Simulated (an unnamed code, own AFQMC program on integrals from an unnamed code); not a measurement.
# NH₃ (singlet): quantum Monte Carlo beside coupled cluster as a free ligand, def2-SVP, part 2 of 2

unnamed code, Gaussian basis, and an in-house AFQMC program on its integrals; all values are calculated; def2-SVP, frozen cores. Earlier steps stand in the parts before.

**12. Phaseless AFQMC, single-determinant trial on RHF**

It reads the integrals that the CCSD(T) run on this determinant wrote.

On the command line:

```console
$ afqmc ham --method phaseless --trial hf --walkers 4000 --populations 20 --least-time 40 --time-step 0.005 --steps-per-block 20 --equilibration-blocks 112 --max-blocks 4000 --target-error 0.00051 --factor-cut 1e-05 --seed 9013 --taylor-order 6
```

Log:

```text
orbitals 28  electrons 4 4  factors 216 of 302
reference energy -56.14831121 Eh
CCSD correlation -0.20307053 Eh in 9 cycles, weight of the determinant in the CISD state 0.9370
energy of the start -56.148311 Eh
 block  time / (1/Eh)  mean weight  energy / Eh
     1     0.100  1.0011  -56.209618
     2     0.200  1.0017  -56.249571
     3     0.300  1.0016  -56.279285
     4     0.400  1.0016  -56.295851
     5     0.500  1.0012  -56.313571
     6     0.600  1.0008  -56.322178
     7     0.700  1.0006  -56.328750
     8     0.800  1.0005  -56.333934
     9     0.900  1.0003  -56.337818
    10     1.000  1.0003  -56.342798
    11     1.100  1.0001  -56.344046
    21     2.100  0.9999  -56.358706
    31     3.100  0.9995  -56.362852
    41     4.100  1.0000  -56.355387
    51     5.100  1.0002  -56.359626
    61     6.100  0.9998  -56.353610
    71     7.100  0.9995  -56.356950
    81     8.100  1.0002  -56.357621
    91     9.100  1.0000  -56.351363
   101    10.100  1.0001  -56.352761
   111    11.100  1.0000  -56.355180
   121    12.100  1.0000  -56.360694
   131    13.100  0.9999  -56.356669
   141    14.100  0.9998  -56.355030
   151    15.100  0.9997  -56.360601
   161    16.100  1.0003  -56.352191
   171    17.100  1.0002  -56.353875
   181    18.100  1.0000  -56.352755
   191    19.100  1.0002  -56.358833
   201    20.100  0.9999  -56.360567
   211    21.100  1.0004  -56.361472
   221    22.100  0.9995  -56.352882
   231    23.100  1.0003  -56.353126
   241    24.100  1.0000  -56.354868
   251    25.100  1.0000  -56.356071
   261    26.100  1.0000  -56.358137
   271    27.100  1.0000  -56.357332
   281    28.100  0.9999  -56.358960
   291    29.100  1.0001  -56.354890
   301    30.100  0.9998  -56.359989
   311    31.100  0.9998  -56.355054
   321    32.100  0.9998  -56.352120
   331    33.100  0.9999  -56.355386
   341    34.100  0.9996  -56.356529
   351    35.100  1.0000  -56.357248
   361    36.100  1.0000  -56.356904
   371    37.100  1.0001  -56.356685
   381    38.100  1.0004  -56.357670
   391    39.100  0.9999  -56.356761
   401    40.100  1.0001  -56.354424
   411    41.100  0.9998  -56.357240
   421    42.100  0.9999  -56.358369
error from the spread of 20 populations
energy -56.356530 +/- 0.000500 Eh
```

Energy -1533.5393 ± 0.0136 eV. Caveats: constraint bias not in the error.

**13. Free-projection AFQMC, CISD trial on RHF**

It reads the integrals that the CCSD(T) run on this determinant wrote.

On the command line:

```console
$ afqmc ham --method free --trial cisd --walkers 4000 --time-step 0.03 --max-blocks 4000 --target-error 0.0002 --factor-cut 1e-05 --seed 5666 --times 0,0.3,0.6,1.2,1.8,2.4,3.6,4.8,6 --taylor-order 8
```

Log:

```text
orbitals 28  electrons 4 4  factors 216 of 302
reference energy -56.14831121 Eh
CCSD correlation -0.20307053 Eh in 9 cycles, weight of the determinant in the CISD state 0.9370
repeat  energy at the last time / Eh  error
    10  -56.355628  0.000262
    20  -56.355662  0.000161
    30  -56.355675  0.000126
time / (1/Eh)  energy / Eh  error  mean overlap
  0.00  -56.351380  0.000058  1.0672
  0.30  -56.354848  0.000043  1.0661
  0.60  -56.355623  0.000040  1.0637
  1.20  -56.355835  0.000044  1.0668
  1.80  -56.355917  0.000043  1.0656
  2.40  -56.355952  0.000041  1.0631
  3.60  -56.355903  0.000060  1.0694
  4.80  -56.355639  0.000083  1.0847
  6.00  -56.355627  0.000130  1.0834
energy -56.355627 +/- 0.000130 Eh
```

Energy -1533.5147 ± 0.0035 eV. Caveats: remainder of the start not in the error.

**14. UHF**

Contents of in.yaml:

```yaml
crystal:
  periodic: [false, false, false]
  atoms:
    - {symbol: N, position_ang: [-2.753214, 0.822740, 0.973031]}
    - {symbol: H, position_ang: [-2.766597, 1.323910, 1.861077]}
    - {symbol: H, position_ang: [-3.372367, 0.023540, 1.106951]}
    - {symbol: H, position_ang: [-3.239472, 1.431061, 0.314630]}
basis:
  gaussian: {orbitals: def2-SVP}
magnetization: {spin_polarized: true, initial_magnetization: 0}
hamiltonian: {xc: hf}
output: {orbitals: {seedname: orbitals}}
```

On the command line:

```console
$ dft run in.yaml --threads 1 --pin off --events-out ev --progress --plain --max-ram 16896MiB --backend cuda --devices 0, --max-vram 18GiB
```

Log:

```text
Functional definition: HF
  name "HF"
  cite "Fock, Z. Phys. 61, 126 (1930) doi:10.1007/BF01340294"
  parent pbe
  exchange = exact_x
  correlation = 0
302 factors; integrals over basis functions are off by at most 9.9e-4 eV
mean field evaluation 1: about -1526.3577 eV, gradient 1.9e1 eV
mean field evaluation 2: about -1526.3574 eV, gradient 1.9e1 eV
mean field evaluation 4: about -1527.8641 eV, gradient 1.1e0 eV
mean field evaluation 8: about -1527.8734 eV, gradient 9.6e-6 eV
mean field -1527.87338341 eV, -56.1483112105 hartree, gradient 2.1e-5 eV, S^2 0.000000; 0 other end points of the search recorded, 0 dependent functions left out
reference -1527.87338341 eV, -56.1483112105 hartree; 5, 5 occupied and 24, 24 virtual orbitals, 302 factors
Total energy: -1527.87338341 eV, -56.1483112105 hartree
```

Wall time 0.87 s (1 × NVIDIA H100 80GB HBM3 with 1 thread of AMD EPYC 7R13 (Zen 3), shared host); peak host memory 1.6 GiB.

From the report: ⟨S²⟩ of the determinant 0.000 (pure singlet: 0.00).

**15. AFQMC on the ladder**

On the RHF determinant, counted from CCSDTQ (a yardstick, not exact):

```
                                                              level  energy (eV)  from CCSDTQ (kJ/mol)  statistical error (kJ/mol)
                                                                 HF   -1527.8734                +544.9                                  
                                                                MP2   -1532.9632                 +53.8                                  
                                                               CCSD   -1533.3992                 +11.8                                  
                                                            CCSD(T)   -1533.5056                  +1.5                                  
                                                           CCSDT(Q)   -1533.5218                   0.0                                  
                                                             CCSDTQ   -1533.5213                   0.0                                  
              Phaseless AFQMC, CISD trial, step 0.005, 4000 walkers   -1533.5189                  +0.2                         0.2
Phaseless AFQMC, single-determinant trial, step 0.005, 4000 walkers   -1533.5393                  -1.7                         1.3
         Free-projection AFQMC, CISD trial, step 0.03, 4000 walkers   -1533.5147                  +0.6                         0.3
```

The functionals' totals stand on their own zeros and serve differences with other points: PBE -1535.616 eV; r2SCAN -1536.687 eV; PBE0 -1535.831 eV; B3LYP -1537.701 eV; wB97M-V -1536.698 eV; B2PLYP -1535.956 eV.

**16. Summary of results**

This closing draws on all 2 parts.

```
                                                    quantity              value
                                  CCSD(T) on RHF from CCSDTQ        +1.5 kJ/mol
              Phaseless AFQMC, CISD trial on RHF from CCSDTQ  +0.2 ± 0.2 kJ/mol
Phaseless AFQMC, single-determinant trial on RHF from CCSDTQ  -1.7 ± 1.3 kJ/mol
        Free-projection AFQMC, CISD trial on RHF from CCSDTQ  +0.6 ± 0.3 kJ/mol
```

What this shows: On RHF the phaseless walk with the CISD trial lies +0.2 kJ/mol from CCSDTQ, within three error bars. Free projection has no constraint; at the last time it gives +0.6 ± 0.3 kJ/mol. Error bars are statistical and leave out the constraint, the time step and what remains of the start.
